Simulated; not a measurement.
# Data sheet: SnS2 (DFT)

SnS₂:
```xyz
3
Lattice="3.7026 0.0000 0.0000 -1.8513 3.2065 0.0000 0.0000 0.0000 6.9869" Properties=species:S:1:pos:R:3 pbc="T T T"
Sn     0.0000     0.0000     0.0000
S      0.0000     2.1377     1.4782
S      1.8513     1.0688     5.5087
```

Space group P-3m1 (No. 164), CdI2 type; conventional cell a = b = 3.7026 Å, c = 6.9869 Å, α = β = 90.00°, γ = 120.00°.

Method: plane-wave PAW PBE. Geometry: relaxed at this level of theory. Other levels are named where they apply.

**Cell and energy**

```
Quantity                                                       Value
-----------------------------------------------------  -------------
Volume per atom                                             27.65 Å³
Density                                                   3.66 g/cm³
Formation energy from the elements (no fitted shifts)  -0.39 eV/atom
```

**Electronic structure**

```
Property                                                                                                                        Value
----------------------------------------  -------------------------------------------------------------------------------------------
Band gap                                                                                                           1.53 eV (indirect)
Valence-band maximum                      off the standard path, at k = (0.000, 0.151, -0.128) in fractions of the reciprocal vectors
Conduction-band minimum                                                                                   at L (3 equivalent valleys)
Smallest direct gap on the standard path                                                                                      1.80 eV
```

Measured values beside these (the calculation is for a static lattice, so differences also hold thermal and zero-point effects unless the basis says static lattice):

| quantity | measured | PBE | basis and source |
|---|---|---|---|
| gap (eV) | 2.18 | 1.53 (no spin–orbit coupling) | indirect; temperature not stated; as given in Joseph M. Gonzalez, Ivan I. Oleynik, Physical review. B. (2016), arXiv:1609.04381 |
| a (Å) | 3.646 | 3.703 | room temperature; as given in arXiv:1803.05430 |
| c (Å) | 5.893 | 6.987 (so far off that another phase or state, or a fault of the measured value, is possible) | room temperature; as given in arXiv:1803.05430 |
| ΔH_f (eV/atom) | -0.53 | -0.39 | room temperature; 298 K; as given in Yubo Zhang, Daniil A. Kitchaev, Julia Yang et al., npj Computational Materials (2018), doi:10.1038/s41524-018-0065-z |

Symmetry was held in the PBE relaxation. The volume lies over 15 % above that of the usual cell of this phase: another minimum, or an error of the functional. A crystal of weakly bound layers computed without a dispersion correction: the cell and the soft elastic constants depend strongly on that. The references are the lowest solids computed at this level, not always the standard phases. Scalar-relativistic: spin–orbit coupling is off unless named, which matters more the heavier the elements.

Potentials: the earlier of the program's two PAW sets.
